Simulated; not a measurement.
# SiNH (singlet): correlated methods under varied settings at scale of all distances = 1.769

What do other methods and options give for SiNH (singlet) at this geometry, and how long do they take?

Computed with an electronic-structure code, Gaussian basis. Level: the settings change from run to run.

17 further runs of the same task are left out: 3 for a known fault of the program, 13 that didn't finish, 1 set aside as unsound or not needed.

### Step 1. What is computed

The geometry derives from a PBE0/def2-TZVP stationary point (not a proven minimum). All distances are scaled together.

3 atoms, charge 0, spin multiplicity 1.

Atoms are counted from 1 here; the program's logs count them from 0.

No contacts short enough for the rule that draws bonds.

### Step 2. NEVPT2(2,2)/6-31G

Input file in.yaml:

```yaml
crystal:
  periodic: [false, false, false]
  atoms:
    - {symbol: Si, position_ang: [0.000000, 0.000000, 2.412261]}
    - {symbol: N, position_ang: [0.000000, 0.000000, -0.321970]}
    - {symbol: H, position_ang: [0.000000, 0.000000, -2.090291]}
basis:
  gaussian: {orbitals: 6-31G}
correlation: {method: sc_nevpt2, electrons: valence, active_space: {window: {electrons: 2, orbitals: 2}}}
```

The run is started by

```sh
dft run in.yaml --threads 1 --pin off --events-out ev --progress --plain --max-ram 2393MiB
```

Output (excerpt; [...] marks lines left out):

```text
Functional definition: HF
  name "HF"
  cite "Fock, Z. Phys. 61, 126 (1930) doi:10.1007/BF01340294"
  parent pbe
[...]
304 factors; integrals over basis functions are off by at most 2.1e-4 eV
[...]
mean field -9347.11012263 eV, -343.4999613078 hartree, gradient 2.9e-6 eV, S^2 0.000000; 16 other end points of the search recorded, 0 dependent functions left out; unrestricted orbitals would lower it
reference -9347.11012263 eV, -343.4999613078 hartree; 11, 11 occupied and 13, 13 virtual orbitals, 304 factors
state -9348.87400767 eV, -343.5647828873 hartree
state -9348.87400767 eV, -343.5647828873 hartree; corrected -9351.18425729 eV, -343.6496829951 hartree
state -9347.40197931 eV, -343.5106868430 hartree
state -9347.40197931 eV, -343.5106868430 hartree; corrected -9350.68951318 eV, -343.6315014842 hartree
state -9348.87400767 eV, -343.5647828873 hartree; corrected -9351.18425729 eV, -343.6496829951 hartree
state -9347.62480370 eV, -343.5188754882 hartree
state -9347.62480370 eV, -343.5188754882 hartree; corrected -9350.78142110 eV, -343.6348790382 hartree
state -9348.87400767 eV, -343.5647828873 hartree; corrected -9351.18425729 eV, -343.6496829951 hartree
state -9348.63125266 eV, -343.5558618052 hartree
state -9348.63125266 eV, -343.5558618052 hartree; corrected -9352.67346417 eV, -343.7044103383 hartree
state -9348.63125266 eV, -343.5558618052 hartree; corrected -9352.67346417 eV, -343.7044103383 hartree
the orbitals are reached from a further start. From the first start the search ends at -9348.87400581 eV, -343.5647828191 hartree
WARN: the results are in doubt because another end's mean lies 0.243 eV lower, and its corrected mean 1.489 eV higher
Total energy: -9352.67346417 eV, -343.7044103383 hartree
In doubt: another end's mean lies 0.243 eV lower, and its corrected mean 1.489 eV higher
```

Run time: 7.5 s. Hardware: 1 thread of Intel Xeon at 2.50GHz, shared host.

From the report: 4 determinants; active occupations 1.26, 0.74. The program marks this result as in doubt; its last lines say why.

### Step 3. MP2 on RHF/6-31G

in.yaml: that of step 2 with these lines changed.

```diff
@@ -8,2 +8,3 @@
   gaussian: {orbitals: 6-31G}
-correlation: {method: sc_nevpt2, electrons: valence, active_space: {window: {electrons: 2, orbitals: 2}}}
+magnetization: {spin_polarized: false}
+correlation: {method: mp2, electrons: outside_noble_gas}
```

Same command.

Output (excerpt; [...] marks lines left out):

```text
Functional definition: HF
  name "HF"
  cite "Fock, Z. Phys. 61, 126 (1930) doi:10.1007/BF01340294"
  parent pbe
[...]
304 factors; integrals over basis functions are off by at most 2.1e-4 eV
[...]
mean field -9347.11012263 eV, -343.4999613078 hartree, gradient 2.9e-6 eV, S^2 0.000000; 16 other end points of the search recorded, 0 dependent functions left out; unrestricted orbitals would lower it
unrestricted determinant -9350.65571817 eV, -343.6302595405 hartree, S^2 2.6203
6 core orbitals not correlated: weight in the atoms' cores, before any rotation towards them, 1.000 or more for the frozen orbitals, at most 0.000 for the correlated occupied ones
reference -9347.11012263 eV, -343.4999613078 hartree; 5, 5 occupied and 13, 13 virtual orbitals, 304 factors
second order -3.67163411 eV of doubles, -0.00000000 eV of singles
Total energy: -9350.78175674 eV, -343.6348913728 hartree
```

It took 3.9 s on 1 thread of Intel Xeon at 2.50GHz, shared host.

### Step 4. CASCI(4,5)/6-31G

in.yaml: that of step 3 with these lines changed.

```diff
@@ -8,3 +8,5 @@
   gaussian: {orbitals: 6-31G}
-magnetization: {spin_polarized: false}
-correlation: {method: mp2, electrons: outside_noble_gas}
+correlation: {active_space: {window: {electrons: 4, orbitals: 5}, fixed_orbitals: true}}
+accuracy: high
+scf: {lower_state_search: full}
+output: {forces: true}
```

Launched as before.

Output (excerpt; [...] marks lines left out):

```text
Functional definition: HF
  name "HF"
  cite "Fock, Z. Phys. 61, 126 (1930) doi:10.1007/BF01340294"
  parent pbe
[...]
502 factors; integrals over basis functions are off by at most 4.2e-9 eV
[...]
mean field -9347.11020912 eV, -343.4999644863 hartree, gradient 3.3e-8 eV, S^2 0.000000; 16 other end points of the search recorded, 0 dependent functions left out
reference -9347.11020912 eV, -343.4999644863 hartree; 11, 11 occupied and 13, 13 virtual orbitals, 502 factors
state -9347.71360027 eV, -343.5221387021 hartree
[...]
Total energy: -9347.71360027 eV, -343.5221387021 hartree
Atom 0 at     0.000000     0.000000     2.412261 Å, force     0.000000     0.000000    -1.934586 eV/Å
Atom 1 at     0.000000     0.000000    -0.321970 Å, force    -0.000000    -0.000000    -1.179069 eV/Å
Atom 2 at     0.000000     0.000000    -2.090291 Å, force     0.000000    -0.000000     3.113655 eV/Å
Dipole moment:     0.000000     0.000000     0.455308 e Å
```

Run time: 4.6 s. Hardware: 1 thread of Intel Xeon at 2.50GHz, shared host.

From the report: 28 determinants; active occupations 1.94, 1.77, 0.20, 0.06, 0.03.

### Step 5. CCSDT(Q) on RHF/6-31G

in.yaml: that of step 4 with these lines changed.

```diff
@@ -8,5 +8,4 @@
   gaussian: {orbitals: 6-31G}
-correlation: {active_space: {window: {electrons: 4, orbitals: 5}, fixed_orbitals: true}}
+magnetization: {spin_polarized: false}
+correlation: {method: ccsdt_q, electrons: outside_noble_gas}
 accuracy: high
-scf: {lower_state_search: full}
-output: {forces: true}
```

The command is unchanged.

Output (excerpt; [...] marks lines left out):

```text
Functional definition: HF
  name "HF"
  cite "Fock, Z. Phys. 61, 126 (1930) doi:10.1007/BF01340294"
  parent pbe
[...]
502 factors; integrals over basis functions are off by at most 4.2e-9 eV
[...]
mean field -9347.11020912 eV, -343.4999644863 hartree, gradient 3.3e-8 eV, S^2 0.000000; 16 other end points of the search recorded, 0 dependent functions left out; unrestricted orbitals would lower it
[...]
determinant -9347.11020912 eV, -343.4999644863 hartree, with singles and doubles -9352.33070572 eV, -343.6918141976 hartree
determinant -9346.58028896 eV, -343.4804902798 hartree, with singles and doubles -9351.17808870 eV, -343.6494563036 hartree
determinant -9346.10461043 eV, -343.4630094161 hartree, with singles and doubles -9350.89403249 eV, -343.6390174302 hartree
determinant -9344.65393042 eV, -343.4096979089 hartree, with singles and doubles -9353.22751238 eV, -343.7247712348 hartree
unrestricted determinant -9352.94641641 eV, -343.7144411481 hartree, S^2 2.7099
6 core orbitals not correlated: weight in the atoms' cores, before any rotation towards them, 1.000 or more for the frozen orbitals, at most 0.000 for the correlated occupied ones
reference -9344.65393042 eV, -343.4096979089 hartree; 5, 5 occupied and 13, 13 virtual orbitals, 502 factors
second order -12.03803361 eV of doubles, -0.00000000 eV of singles
cycle   1  -7.19685534 eV  change    5.8e-1 eV  update   2.6e-1
[...]
cycle  57  -11.73202015 eV  change   7.6e-10 eV  update  6.5e-10
perturbative correction 2.36228302 eV, 0.0868122996 hartree
WARN: the results are in doubt because among natural orbitals full CI differs from the method by -1.326 eV
Total energy: -9354.02366755 eV, -343.7540293975 hartree
In doubt: among natural orbitals full CI differs from the method by -1.326 eV
```

Wall time 18 s (1 thread of Intel Xeon at 2.50GHz, shared host).

From the report: correlation -9.3697 eV; T1 0.113; largest double amplitude 0.74. The program marks this result as in doubt; its last lines say why.

### Step 6. NEVPT4(SD)(4,3)/6-31G

in.yaml: that of step 5 with these lines changed.

```diff
@@ -8,4 +8,2 @@
   gaussian: {orbitals: 6-31G}
-magnetization: {spin_polarized: false}
-correlation: {method: ccsdt_q, electrons: outside_noble_gas}
-accuracy: high
+correlation: {method: fic_nevpt4_sd, electrons: all, active_space: {window: {electrons: 4, orbitals: 3}, states: [{multiplicity: 1, weights: [1, 0.5, 1, 0.5]}]}}
```

Same command.

Output (excerpt; [...] marks lines left out):

```text
Functional definition: HF
  name "HF"
  cite "Fock, Z. Phys. 61, 126 (1930) doi:10.1007/BF01340294"
  parent pbe
[...]
501 factors; integrals over basis functions are off by at most 3.7e-8 eV
[...]
mean field -9347.11020910 eV, -343.4999644855 hartree, gradient 2.2e-6 eV, S^2 0.000000; 16 other end points of the search recorded, 0 dependent functions left out; unrestricted orbitals would lower it
reference -9347.11020910 eV, -343.4999644855 hartree; 11, 11 occupied and 13, 13 virtual orbitals, 501 factors
state -9347.87574589 eV, -343.5280974435 hartree
state -9347.44466842 eV, -343.5122556390 hartree
state -9346.48822107 eV, -343.4771068472 hartree
state -9346.21414391 eV, -343.4670346971 hartree
state -9347.87574589 eV, -343.5280974435 hartree; corrected -9354.73330357 eV, -343.7801080402 hartree
state -9347.44466842 eV, -343.5122556390 hartree; corrected -9352.74457016 eV, -343.7070234356 hartree
state -9346.48822107 eV, -343.4771068472 hartree; corrected -9351.76647791 eV, -343.6710792082 hartree
[...]
state -9343.54015209 eV, -343.3687673103 hartree; corrected -9359.87515467 eV, -343.9690675827 hartree
state -9347.26177992 eV, -343.5055346106 hartree; corrected -9352.33219815 eV, -343.6918690437 hartree
state -9346.51034967 eV, -343.4779200580 hartree; corrected -9354.59180024 eV, -343.7749078887 hartree
state -9346.32085264 eV, -343.4709561706 hartree; corrected -9353.20393317 eV, -343.7239047146 hartree
state -9343.54015209 eV, -343.3687673103 hartree; corrected -9359.87515467 eV, -343.9690675827 hartree
the orbitals are reached from a further start. From the first start the search ends at -9347.06442189 eV, -343.4982818366 hartree
WARN: the results are in doubt because a perturber of the state at -9343.54015209 eV, -343.3687673103 hartree has the amplitude 0.92; its orbitals belong in the active space
WARN: the results are in doubt because another end's mean lies 0.862 eV lower, and its corrected mean 1.378 eV higher
Total energy: -9354.25653626 eV, -343.7625871647 hartree
In doubt: a perturber of the state at -9343.54015209 eV, -343.3687673103 hartree has the amplitude 0.92; its orbitals belong in the active space
In doubt: another end's mean lies 0.862 eV lower, and its corrected mean 1.378 eV higher
```

Wall time 13 s (1 thread of Intel Xeon at 2.50GHz, shared host).

From the report: 9 determinants; active occupations (of the averaged states) 1.77, 1.14, 1.09. Mind the lines of doubt at the end of the log.

(Continued in part 2 of 2.)
